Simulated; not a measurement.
# Bulk modulus of some elemental metals

Method: PBE+SOC (plane waves, PAW). References are measured values corrected to a static lattice or taken at low temperature (these still hold zero-point motion). The table is a random draw of 8 from 12 solids with such references.

Values in GPa.

```csv
solid,reference,PBE+SOC,error (%)
bcc W,312 (300–328),301,-3.5
bcc Ba,9.34 (9.34–10.6),8.72,-6.6
hcp Tl,37.4,27.2,-27
fcc Pt,289,244,-15.6
fcc Pb,47,37.4,-20
body-centred tetragonal In,44.7†,35.7,-20
hcp Re,369,359,-2.7
hcp Os,425,392,-7.8
```

Over these 8 solids the mean error is -13.0 %, the mean absolute error 13.0 % (median 11.7 %), and the worst case hcp Tl at -27 %; the value is too low in 8 of 8 cases. Over all 12 the mean error is -10.2 % and the mean absolute error 10.2 % (median 6.9 %).

All these references are brought to a static lattice.

† marks references with one source in our tables, § those from which another value on file, of any temperature, differs by over 15 %.

Brackets give the range of our sources, which can hold other temperatures.

Differences are worked out from the printed values.

Each level is taken at its own relaxed cell. The program's density-functional and Hartree–Fock values are scalar-relativistic unless marked +SOC, with PAW data made under PBE.

Not in this set, of the elemental metals with a reference value in our tables and a result at some level: 23 for no value at PBE+SOC (not run, a failed fit, an unstable or unbound cell, or a value held back for tests); 6 for sources at odds (hcp Be, fcc Ca, antiferromagnetic bcc Cr, bcc Rb, hcp Sc and 1 more); 3 for a reference at room or unstated temperature (double-hcp La, hcp Lu, white tin (β-Sn)). These can be a level's worst cases. Values held back for tests aren't counted. Layered and molecular crystals are counted apart. The metals Ce to Yb are counted apart.

References as tabulated in doi:10.1021/acs.jctc.3c00612; Levämäki et al. (2014), arXiv:1402.3671; Lejaeghere et al. (2013), arXiv:1204.2733.
